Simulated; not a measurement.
**AlSiH (triplet): B3LYP, BHLYP over a scan of the distance Al2–H3, 6-31G**

Aim: run AlSiH (triplet) with these functionals over a scan of the distance Al2–H3, and hold them against the top wave-function level at the same points.

Method: 6-31G, all electrons in the functionals; program: unnamed code, Gaussian basis.

The runs, in order: B3LYP, BHLYP, at 1.301 Å; 1.416 Å; 1.599 Å; 1.794 Å; 1.949 Å; 2.196 Å; 2.546 Å; 3.011 Å; 3.600 Å; 4.390 Å; 5.438 Å.

22 further runs of the same task are left out: 3 for a mislabelled method, 1 for a known fault of the program, 13 that didn't finish, 5 set aside as unsound or not needed.

**1. What is computed**

The geometry derives from a PBE0/def2-TZVP stationary point (not a proven minimum). One bond is set to the value named and the two fragments are kept rigid.

3 atoms, charge 0, spin multiplicity 3.

Atoms are counted from 1 here; the program's logs count them from 0.

Bond lengths: Si1–Al2 2.333 Å, Al2–H3 1.599 Å. Angles: Si1–Al2–H3 180.0°.

No dispersion term is added. B3LYP takes the VWN-RPA correlation.

The geometry shown and the zero of energy belong to the point 1.599 Å. The yardstick, FCI, and other wave-function levels (R restricted, U unrestricted, valence and pair active spaces) come from earlier runs.

**2. B3LYP, 1.301 Å**

in.yaml

```yaml
crystal:
  periodic: [false, false, false]
  atoms:
    - {symbol: Si, position_ang: [0.000000, 0.000000, 1.989311]}
    - {symbol: Al, position_ang: [0.000000, 0.000000, -0.344156]}
    - {symbol: H, position_ang: [0.000000, 0.000000, -1.645156]}
basis:
  gaussian: {orbitals: 6-31G}
magnetization: {spin_polarized: true, initial_magnetization: 2}
hamiltonian: {xc: {name: B3LYP}}
```

Command:

```
$ dft run in.yaml --threads 1 --pin off --events-out ev --progress --plain --max-ram 2393MiB
```

Output:

```text
Functional definition: B3LYP
  name "B3LYP"
  cite "Stephens, Devlin, Chabalowski & Frisch, J. Phys. Chem. 98, 11623 (1994) doi:10.1021/j100096a001"
  cite "Becke, Phys. Rev. A 38, 3098 (1988) doi:10.1103/PhysRevA.38.3098"
  cite "Lee, Yang & Parr, Phys. Rev. B 37, 785 (1988) doi:10.1103/PhysRevB.37.785"
  cite "Vosko, Wilk & Nusair, Can. J. Phys. 58, 1200 (1980) doi:10.1139/p80-159"
  parameter a0 = 0.2
  parameter ax = 0.72
  parameter ac = 0.81
  exchange = (1 - a0 - ax)*slater_x + ax*b88_x + a0*exact_x
  correlation = (1 - ac)*vwn_rpa_c + ac*lyp_c
310 factors; integrals over basis functions are off by at most 1.5e-4 eV
mean field evaluation 1: about -14485.9832 eV, gradient 7.8e0 eV
mean field evaluation 2: about -14485.3555 eV, gradient 1.0e1 eV
mean field evaluation 4: about -14486.6082 eV, gradient 1.9e-1 eV
mean field evaluation 8: about -14486.6285 eV, gradient 2.0e-2 eV
mean field evaluation 16: about -14486.6286 eV, gradient 5.8e-5 eV
mean field -14486.62855669 eV, -532.3737800688 hartree, gradient 5.8e-5 eV, S^2 2.002014; 0 other end points of the search recorded, 0 dependent functions left out
reference -14486.62875627 eV, -532.3737874033 hartree; 15, 13 occupied and 13, 15 virtual orbitals, 310 factors
Total energy: -14486.62875627 eV, -532.3737874033 hartree
```

Run time: 1.1 s. Hardware: 1 thread of Arm Neoverse V1, shared host.

From the report: ⟨S²⟩ of the determinant 2.002 (pure triplet: 2.00).

**3. B3LYP, 1.416 Å**

in.yaml

```yaml
crystal:
  periodic: [false, false, false]
  atoms:
    - {symbol: Si, position_ang: [0.000000, 0.000000, 2.027645]}
    - {symbol: Al, position_ang: [0.000000, 0.000000, -0.305822]}
    - {symbol: H, position_ang: [0.000000, 0.000000, -1.721822]}
basis:
  gaussian: {orbitals: 6-31G}
magnetization: {spin_polarized: true, initial_magnetization: 2}
hamiltonian: {xc: {name: B3LYP}}
```

Same command.

Output, shortened:

```text
Functional definition: B3LYP
  name "B3LYP"
  cite "Stephens, Devlin, Chabalowski & Frisch, J. Phys. Chem. 98, 11623 (1994) doi:10.1021/j100096a001"
  cite "Becke, Phys. Rev. A 38, 3098 (1988) doi:10.1103/PhysRevA.38.3098"
  cite "Lee, Yang & Parr, Phys. Rev. B 37, 785 (1988) doi:10.1103/PhysRevB.37.785"
  cite "Vosko, Wilk & Nusair, Can. J. Phys. 58, 1200 (1980) doi:10.1139/p80-159"
[...]
310 factors; integrals over basis functions are off by at most 1.2e-4 eV
[...]
mean field -14487.23537377 eV, -532.3960801851 hartree, gradient 3.3e-5 eV, S^2 2.001990; 0 other end points of the search recorded, 0 dependent functions left out
reference -14487.23557522 eV, -532.3960875885 hartree; 15, 13 occupied and 13, 15 virtual orbitals, 310 factors
Total energy: -14487.23557522 eV, -532.3960875885 hartree
```

Run time: 0.93 s. Hardware: 1 thread of Arm Neoverse V1, shared host.

From the report: ⟨S²⟩ of the determinant 2.002 (pure triplet: 2.00).

**4. B3LYP, 1.599 Å**

in.yaml

```yaml
crystal:
  periodic: [false, false, false]
  atoms:
    - {symbol: Si, position_ang: [0.000000, 0.000000, 2.088600]}
    - {symbol: Al, position_ang: [0.000000, 0.000000, -0.244867]}
    - {symbol: H, position_ang: [0.000000, 0.000000, -1.843733]}
basis:
  gaussian: {orbitals: 6-31G}
magnetization: {spin_polarized: true, initial_magnetization: 2}
hamiltonian: {xc: {name: B3LYP}}
```

Launched as before.

Output, shortened:

```text
Functional definition: B3LYP
  name "B3LYP"
  cite "Stephens, Devlin, Chabalowski & Frisch, J. Phys. Chem. 98, 11623 (1994) doi:10.1021/j100096a001"
  cite "Becke, Phys. Rev. A 38, 3098 (1988) doi:10.1103/PhysRevA.38.3098"
  cite "Lee, Yang & Parr, Phys. Rev. B 37, 785 (1988) doi:10.1103/PhysRevB.37.785"
  cite "Vosko, Wilk & Nusair, Can. J. Phys. 58, 1200 (1980) doi:10.1139/p80-159"
[...]
310 factors; integrals over basis functions are off by at most 1.4e-4 eV
[...]
mean field -14487.54573037 eV, -532.4074855800 hartree, gradient 5.8e-5 eV, S^2 2.002029; 0 other end points of the search recorded, 0 dependent functions left out
reference -14487.54593340 eV, -532.4074930412 hartree; 15, 13 occupied and 13, 15 virtual orbitals, 310 factors
Total energy: -14487.54593340 eV, -532.4074930412 hartree
```

It took 0.99 s on 1 thread of Arm Neoverse V1, shared host.

From the report: ⟨S²⟩ of the determinant 2.002 (pure triplet: 2.00).

**5. B3LYP, 1.794 Å**

in.yaml

```yaml
crystal:
  periodic: [false, false, false]
  atoms:
    - {symbol: Si, position_ang: [0.000000, 0.000000, 2.153645]}
    - {symbol: Al, position_ang: [0.000000, 0.000000, -0.179822]}
    - {symbol: H, position_ang: [0.000000, 0.000000, -1.973822]}
basis:
  gaussian: {orbitals: 6-31G}
magnetization: {spin_polarized: true, initial_magnetization: 2}
hamiltonian: {xc: {name: B3LYP}}
```

Same command.

Output, shortened:

```text
Functional definition: B3LYP
  name "B3LYP"
  cite "Stephens, Devlin, Chabalowski & Frisch, J. Phys. Chem. 98, 11623 (1994) doi:10.1021/j100096a001"
  cite "Becke, Phys. Rev. A 38, 3098 (1988) doi:10.1103/PhysRevA.38.3098"
  cite "Lee, Yang & Parr, Phys. Rev. B 37, 785 (1988) doi:10.1103/PhysRevB.37.785"
  cite "Vosko, Wilk & Nusair, Can. J. Phys. 58, 1200 (1980) doi:10.1139/p80-159"
[...]
310 factors; integrals over basis functions are off by at most 1.3e-4 eV
[...]
mean field -14487.40013362 eV, -532.4021349979 hartree, gradient 6.7e-6 eV, S^2 2.002353; 0 other end points of the search recorded, 0 dependent functions left out
reference -14487.40033712 eV, -532.4021424765 hartree; 15, 13 occupied and 13, 15 virtual orbitals, 310 factors
Total energy: -14487.40033712 eV, -532.4021424765 hartree
```

It took 0.99 s on 1 thread of Arm Neoverse V1, shared host.

From the report: ⟨S²⟩ of the determinant 2.002 (pure triplet: 2.00).

From 1.599 Å: +0.146 eV.

**6. B3LYP, 1.949 Å**

in.yaml

```yaml
crystal:
  periodic: [false, false, false]
  atoms:
    - {symbol: Si, position_ang: [0.000000, 0.000000, 2.205311]}
    - {symbol: Al, position_ang: [0.000000, 0.000000, -0.128156]}
    - {symbol: H, position_ang: [0.000000, 0.000000, -2.077156]}
basis:
  gaussian: {orbitals: 6-31G}
magnetization: {spin_polarized: true, initial_magnetization: 2}
hamiltonian: {xc: {name: B3LYP}}
```

Same command.

Output, shortened:

```text
Functional definition: B3LYP
  name "B3LYP"
  cite "Stephens, Devlin, Chabalowski & Frisch, J. Phys. Chem. 98, 11623 (1994) doi:10.1021/j100096a001"
  cite "Becke, Phys. Rev. A 38, 3098 (1988) doi:10.1103/PhysRevA.38.3098"
  cite "Lee, Yang & Parr, Phys. Rev. B 37, 785 (1988) doi:10.1103/PhysRevB.37.785"
  cite "Vosko, Wilk & Nusair, Can. J. Phys. 58, 1200 (1980) doi:10.1139/p80-159"
[...]
310 factors; integrals over basis functions are off by at most 1.2e-4 eV
[...]
mean field -14487.11894770 eV, -532.3918016062 hartree, gradient 9.7e-6 eV, S^2 2.003202; 0 other end points of the search recorded, 0 dependent functions left out
reference -14487.11915273 eV, -532.3918091408 hartree; 15, 13 occupied and 13, 15 virtual orbitals, 310 factors
Total energy: -14487.11915273 eV, -532.3918091408 hartree
```

Wall time 1.1 s (1 thread of Arm Neoverse V1, shared host).

From the report: ⟨S²⟩ of the determinant 2.003 (pure triplet: 2.00).

From 1.599 Å: +0.427 eV.

**7. B3LYP, 2.196 Å**

in.yaml

```yaml
crystal:
  periodic: [false, false, false]
  atoms:
    - {symbol: Si, position_ang: [0.000000, 0.000000, 2.287645]}
    - {symbol: Al, position_ang: [0.000000, 0.000000, -0.045822]}
    - {symbol: H, position_ang: [0.000000, 0.000000, -2.241822]}
basis:
  gaussian: {orbitals: 6-31G}
magnetization: {spin_polarized: true, initial_magnetization: 2}
hamiltonian: {xc: {name: B3LYP}}
```

Same command.

Output, shortened:

```text
Functional definition: B3LYP
  name "B3LYP"
  cite "Stephens, Devlin, Chabalowski & Frisch, J. Phys. Chem. 98, 11623 (1994) doi:10.1021/j100096a001"
  cite "Becke, Phys. Rev. A 38, 3098 (1988) doi:10.1103/PhysRevA.38.3098"
  cite "Lee, Yang & Parr, Phys. Rev. B 37, 785 (1988) doi:10.1103/PhysRevB.37.785"
  cite "Vosko, Wilk & Nusair, Can. J. Phys. 58, 1200 (1980) doi:10.1139/p80-159"
[...]
310 factors; integrals over basis functions are off by at most 1.1e-4 eV
[...]
mean field -14486.56257466 eV, -532.3713552740 hartree, gradient 2.3e-5 eV, S^2 2.009364; 2 other end points of the search recorded, 0 dependent functions left out
reference -14486.56278286 eV, -532.3713629251 hartree; 15, 13 occupied and 13, 15 virtual orbitals, 310 factors
Total energy: -14486.56278286 eV, -532.3713629251 hartree
```

Wall time 1.2 s (1 thread of Arm Neoverse V1, shared host).

From the report: ⟨S²⟩ of the determinant 2.009 (pure triplet: 2.00).

From 1.599 Å: +0.983 eV.

**8. B3LYP, 2.546 Å**

in.yaml

```yaml
crystal:
  periodic: [false, false, false]
  atoms:
    - {symbol: Si, position_ang: [0.000000, 0.000000, -2.404311]}
    - {symbol: Al, position_ang: [0.000000, 0.000000, -0.070844]}
    - {symbol: H, position_ang: [0.000000, 0.000000, 2.475156]}
basis:
  gaussian: {orbitals: 6-31G}
magnetization: {spin_polarized: true, initial_magnetization: 2}
hamiltonian: {xc: {name: B3LYP}}
```

The command is unchanged.

Output, shortened:

```text
Functional definition: B3LYP
  name "B3LYP"
  cite "Stephens, Devlin, Chabalowski & Frisch, J. Phys. Chem. 98, 11623 (1994) doi:10.1021/j100096a001"
  cite "Becke, Phys. Rev. A 38, 3098 (1988) doi:10.1103/PhysRevA.38.3098"
  cite "Lee, Yang & Parr, Phys. Rev. B 37, 785 (1988) doi:10.1103/PhysRevB.37.785"
  cite "Vosko, Wilk & Nusair, Can. J. Phys. 58, 1200 (1980) doi:10.1139/p80-159"
[...]
310 factors; integrals over basis functions are off by at most 1.1e-4 eV
[...]
mean field -14485.80106029 eV, -532.3433701371 hartree, gradient 1.5e-5 eV, S^2 2.180201; 2 other end points of the search recorded, 0 dependent functions left out
reference -14485.80126657 eV, -532.3433777177 hartree; 15, 13 occupied and 13, 15 virtual orbitals, 310 factors
Total energy: -14485.80126657 eV, -532.3433777177 hartree
```

Wall time 1.7 s (1 thread of Arm Neoverse V1, shared host).

From the report: ⟨S²⟩ of the determinant 2.180 (pure triplet: 2.00).

From 1.599 Å: +1.745 eV.

**9. B3LYP, 3.011 Å**

in.yaml

```yaml
crystal:
  periodic: [false, false, false]
  atoms:
    - {symbol: Si, position_ang: [0.000000, 0.000000, -2.559311]}
    - {symbol: Al, position_ang: [0.000000, 0.000000, -0.225844]}
    - {symbol: H, position_ang: [0.000000, 0.000000, 2.785156]}
basis:
  gaussian: {orbitals: 6-31G}
magnetization: {spin_polarized: true, initial_magnetization: 2}
hamiltonian: {xc: {name: B3LYP}}
```

Same command.

Output, shortened:

```text
Functional definition: B3LYP
  name "B3LYP"
  cite "Stephens, Devlin, Chabalowski & Frisch, J. Phys. Chem. 98, 11623 (1994) doi:10.1021/j100096a001"
  cite "Becke, Phys. Rev. A 38, 3098 (1988) doi:10.1103/PhysRevA.38.3098"
  cite "Lee, Yang & Parr, Phys. Rev. B 37, 785 (1988) doi:10.1103/PhysRevB.37.785"
  cite "Vosko, Wilk & Nusair, Can. J. Phys. 58, 1200 (1980) doi:10.1139/p80-159"
[...]
310 factors; integrals over basis functions are off by at most 1.3e-4 eV
[...]
mean field -14485.22361277 eV, -532.3221493320 hartree, gradient 8.2e-5 eV, S^2 2.667329; 6 other end points of the search recorded, 0 dependent functions left out
reference -14485.22382159 eV, -532.3221570061 hartree; 15, 13 occupied and 13, 15 virtual orbitals, 310 factors
Total energy: -14485.22382159 eV, -532.3221570061 hartree
```

Run time: 4.6 s. Hardware: 1 thread of Arm Neoverse V1, shared host.

From the report: ⟨S²⟩ of the determinant 2.667 (pure triplet: 2.00). The determinant is far from a pure spin state, so its energy mixes those of several spin states (harmless only where they are near-degenerate, as at dissociation).

From 1.599 Å: +2.322 eV.

**10. B3LYP, 3.600 Å**

in.yaml

```yaml
crystal:
  periodic: [false, false, false]
  atoms:
    - {symbol: Si, position_ang: [0.000000, 0.000000, -2.755645]}
    - {symbol: Al, position_ang: [0.000000, 0.000000, -0.422178]}
    - {symbol: H, position_ang: [0.000000, 0.000000, 3.177822]}
basis:
  gaussian: {orbitals: 6-31G}
magnetization: {spin_polarized: true, initial_magnetization: 2}
hamiltonian: {xc: {name: B3LYP}}
```

The command is unchanged.

Output, shortened:

```text
Functional definition: B3LYP
  name "B3LYP"
  cite "Stephens, Devlin, Chabalowski & Frisch, J. Phys. Chem. 98, 11623 (1994) doi:10.1021/j100096a001"
  cite "Becke, Phys. Rev. A 38, 3098 (1988) doi:10.1103/PhysRevA.38.3098"
  cite "Lee, Yang & Parr, Phys. Rev. B 37, 785 (1988) doi:10.1103/PhysRevB.37.785"
  cite "Vosko, Wilk & Nusair, Can. J. Phys. 58, 1200 (1980) doi:10.1139/p80-159"
[...]
310 factors; integrals over basis functions are off by at most 2.6e-4 eV
[...]
mean field -14484.96554779 eV, -532.3126656190 hartree, gradient 1.8e-5 eV, S^2 2.917667; 6 other end points of the search recorded, 0 dependent functions left out
reference -14484.96576896 eV, -532.3126737467 hartree; 15, 13 occupied and 13, 15 virtual orbitals, 310 factors
Total energy: -14484.96576896 eV, -532.3126737467 hartree
```

Wall time 3.4 s (1 thread of Arm Neoverse V1, shared host).

From the report: ⟨S²⟩ of the determinant 2.918 (pure triplet: 2.00). The determinant is far from a pure spin state, so its energy mixes those of several spin states (harmless only where they are near-degenerate, as at dissociation).

From 1.599 Å: +2.580 eV.

**11. B3LYP, 4.390 Å**

in.yaml

```yaml
crystal:
  periodic: [false, false, false]
  atoms:
    - {symbol: Si, position_ang: [0.000000, 0.000000, -3.018978]}
    - {symbol: Al, position_ang: [0.000000, 0.000000, -0.685511]}
    - {symbol: H, position_ang: [0.000000, 0.000000, 3.704489]}
basis:
  gaussian: {orbitals: 6-31G}
magnetization: {spin_polarized: true, initial_magnetization: 2}
hamiltonian: {xc: {name: B3LYP}}
```

The command is unchanged.

Output, shortened:

```text
Functional definition: B3LYP
  name "B3LYP"
  cite "Stephens, Devlin, Chabalowski & Frisch, J. Phys. Chem. 98, 11623 (1994) doi:10.1021/j100096a001"
  cite "Becke, Phys. Rev. A 38, 3098 (1988) doi:10.1103/PhysRevA.38.3098"
  cite "Lee, Yang & Parr, Phys. Rev. B 37, 785 (1988) doi:10.1103/PhysRevB.37.785"
  cite "Vosko, Wilk & Nusair, Can. J. Phys. 58, 1200 (1980) doi:10.1139/p80-159"
[...]
311 factors; integrals over basis functions are off by at most 1.0e-4 eV
[...]
mean field -14484.88440439 eV, -532.3096836540 hartree, gradient 1.8e-5 eV, S^2 2.993114; 5 other end points of the search recorded, 0 dependent functions left out
reference -14484.88463944 eV, -532.3096922921 hartree; 15, 13 occupied and 13, 15 virtual orbitals, 311 factors
Total energy: -14484.88463944 eV, -532.3096922921 hartree
```

Wall time 3.9 s (1 thread of Arm Neoverse V1, shared host).

From the report: ⟨S²⟩ of the determinant 2.993 (pure triplet: 2.00). The determinant is far from a pure spin state, so its energy mixes those of several spin states (harmless only where they are near-degenerate, as at dissociation).

From 1.599 Å: +2.661 eV.

**12. B3LYP, 5.438 Å**

in.yaml

```yaml
crystal:
  periodic: [false, false, false]
  atoms:
    - {symbol: Si, position_ang: [0.000000, 0.000000, -3.368311]}
    - {symbol: Al, position_ang: [0.000000, 0.000000, -1.034844]}
    - {symbol: H, position_ang: [0.000000, 0.000000, 4.403156]}
basis:
  gaussian: {orbitals: 6-31G}
magnetization: {spin_polarized: true, initial_magnetization: 2}
hamiltonian: {xc: {name: B3LYP}}
```

Launched as before.

Output, shortened:

```text
Functional definition: B3LYP
  name "B3LYP"
  cite "Stephens, Devlin, Chabalowski & Frisch, J. Phys. Chem. 98, 11623 (1994) doi:10.1021/j100096a001"
  cite "Becke, Phys. Rev. A 38, 3098 (1988) doi:10.1103/PhysRevA.38.3098"
  cite "Lee, Yang & Parr, Phys. Rev. B 37, 785 (1988) doi:10.1103/PhysRevB.37.785"
  cite "Vosko, Wilk & Nusair, Can. J. Phys. 58, 1200 (1980) doi:10.1139/p80-159"
[...]
310 factors; integrals over basis functions are off by at most 2.5e-4 eV
[...]
mean field -14484.86528401 eV, -532.3089809932 hartree, gradient 6.1e-7 eV, S^2 3.002020; 5 other end points of the search recorded, 0 dependent functions left out
reference -14484.86554990 eV, -532.3089907644 hartree; 15, 13 occupied and 13, 15 virtual orbitals, 310 factors
Total energy: -14484.86554990 eV, -532.3089907644 hartree
```

Run time: 3.8 s. Hardware: 1 thread of Arm Neoverse V1, shared host.

From the report: ⟨S²⟩ of the determinant 3.002 (pure triplet: 2.00). The determinant is far from a pure spin state, so its energy mixes those of several spin states (harmless only where they are near-degenerate, as at dissociation).

From 1.599 Å: +2.680 eV.

**13. BHLYP, 1.301 Å**

in.yaml

```yaml
crystal:
  periodic: [false, false, false]
  atoms:
    - {symbol: Si, position_ang: [0.000000, 0.000000, 1.989311]}
    - {symbol: Al, position_ang: [0.000000, 0.000000, -0.344156]}
    - {symbol: H, position_ang: [0.000000, 0.000000, -1.645156]}
basis:
  gaussian: {orbitals: 6-31G}
magnetization: {spin_polarized: true, initial_magnetization: 2}
hamiltonian: {xc: {name: BHLYP}}
```

Same command.

Output:

```text
Functional definition: BHLYP
  name "BHLYP"
  cite "Becke, J. Chem. Phys. 98, 1372 (1993) doi:10.1063/1.464304"
  cite "Becke, Phys. Rev. A 38, 3098 (1988) doi:10.1103/PhysRevA.38.3098"
  cite "Lee, Yang & Parr, Phys. Rev. B 37, 785 (1988) doi:10.1103/PhysRevB.37.785"
  parameter a = 0.5
  exchange = (1 - a)*b88_x + a*exact_x
  correlation = lyp_c
310 factors; integrals over basis functions are off by at most 1.5e-4 eV
mean field evaluation 1: about -14485.0849 eV, gradient 5.5e0 eV
mean field evaluation 2: about -14485.1922 eV, gradient 4.3e0 eV
mean field evaluation 4: about -14485.3998 eV, gradient 8.2e-1 eV
mean field evaluation 8: about -14485.4622 eV, gradient 7.0e-2 eV
mean field evaluation 16: about -14485.4624 eV, gradient 6.1e-5 eV
mean field -14485.46236962 eV, -532.3309234845 hartree, gradient 6.2e-5 eV, S^2 2.002464; 0 other end points of the search recorded, 0 dependent functions left out
reference -14485.46250455 eV, -532.3309284430 hartree; 15, 13 occupied and 13, 15 virtual orbitals, 310 factors
Total energy: -14485.46250455 eV, -532.3309284430 hartree
```

Run time: 1.1 s. Hardware: 1 thread of Arm Neoverse V1, shared host.

From the report: ⟨S²⟩ of the determinant 2.002 (pure triplet: 2.00).

**14. BHLYP, 1.416 Å**

in.yaml

```yaml
crystal:
  periodic: [false, false, false]
  atoms:
    - {symbol: Si, position_ang: [0.000000, 0.000000, 2.027645]}
    - {symbol: Al, position_ang: [0.000000, 0.000000, -0.305822]}
    - {symbol: H, position_ang: [0.000000, 0.000000, -1.721822]}
basis:
  gaussian: {orbitals: 6-31G}
magnetization: {spin_polarized: true, initial_magnetization: 2}
hamiltonian: {xc: {name: BHLYP}}
```

Same command.

Output:

```text
Functional definition: BHLYP
  name "BHLYP"
  cite "Becke, J. Chem. Phys. 98, 1372 (1993) doi:10.1063/1.464304"
  cite "Becke, Phys. Rev. A 38, 3098 (1988) doi:10.1103/PhysRevA.38.3098"
  cite "Lee, Yang & Parr, Phys. Rev. B 37, 785 (1988) doi:10.1103/PhysRevB.37.785"
  parameter a = 0.5
  exchange = (1 - a)*b88_x + a*exact_x
  correlation = lyp_c
310 factors; integrals over basis functions are off by at most 1.2e-4 eV
mean field evaluation 1: about -14485.6886 eV, gradient 5.4e0 eV
mean field evaluation 2: about -14485.7895 eV, gradient 4.3e0 eV
mean field evaluation 4: about -14485.9986 eV, gradient 8.0e-1 eV
mean field evaluation 8: about -14486.0585 eV, gradient 7.1e-2 eV
mean field evaluation 16: about -14486.0587 eV, gradient 6.4e-5 eV
mean field -14486.05871188 eV, -532.3528386582 hartree, gradient 6.5e-5 eV, S^2 2.002419; 0 other end points of the search recorded, 0 dependent functions left out
reference -14486.05884808 eV, -532.3528436635 hartree; 15, 13 occupied and 13, 15 virtual orbitals, 310 factors
Total energy: -14486.05884808 eV, -532.3528436635 hartree
```

Wall time 1.2 s (1 thread of Arm Neoverse V1, shared host).

From the report: ⟨S²⟩ of the determinant 2.002 (pure triplet: 2.00).

**15. BHLYP, 1.599 Å**

in.yaml

```yaml
crystal:
  periodic: [false, false, false]
  atoms:
    - {symbol: Si, position_ang: [0.000000, 0.000000, 2.088600]}
    - {symbol: Al, position_ang: [0.000000, 0.000000, -0.244867]}
    - {symbol: H, position_ang: [0.000000, 0.000000, -1.843733]}
basis:
  gaussian: {orbitals: 6-31G}
magnetization: {spin_polarized: true, initial_magnetization: 2}
hamiltonian: {xc: {name: BHLYP}}
```

The command is unchanged.

Output:

```text
Functional definition: BHLYP
  name "BHLYP"
  cite "Becke, J. Chem. Phys. 98, 1372 (1993) doi:10.1063/1.464304"
  cite "Becke, Phys. Rev. A 38, 3098 (1988) doi:10.1103/PhysRevA.38.3098"
  cite "Lee, Yang & Parr, Phys. Rev. B 37, 785 (1988) doi:10.1103/PhysRevB.37.785"
  parameter a = 0.5
  exchange = (1 - a)*b88_x + a*exact_x
  correlation = lyp_c
310 factors; integrals over basis functions are off by at most 1.4e-4 eV
mean field evaluation 1: about -14486.0337 eV, gradient 5.2e0 eV
mean field evaluation 2: about -14486.1374 eV, gradient 4.1e0 eV
mean field evaluation 4: about -14486.3417 eV, gradient 1.8e-1 eV
mean field evaluation 8: about -14486.3438 eV, gradient 4.5e-3 eV
mean field evaluation 16: about -14486.3438 eV, gradient 7.4e-6 eV
mean field -14486.34383478 eV, -532.3633167318 hartree, gradient 7.4e-6 eV, S^2 2.002413; 0 other end points of the search recorded, 0 dependent functions left out
reference -14486.34397166 eV, -532.3633217620 hartree; 15, 13 occupied and 13, 15 virtual orbitals, 310 factors
Total energy: -14486.34397166 eV, -532.3633217620 hartree
```

Wall time 0.84 s (1 thread of Arm Neoverse V1, shared host).

From the report: ⟨S²⟩ of the determinant 2.002 (pure triplet: 2.00).

(Continued in part 2 of 2.)
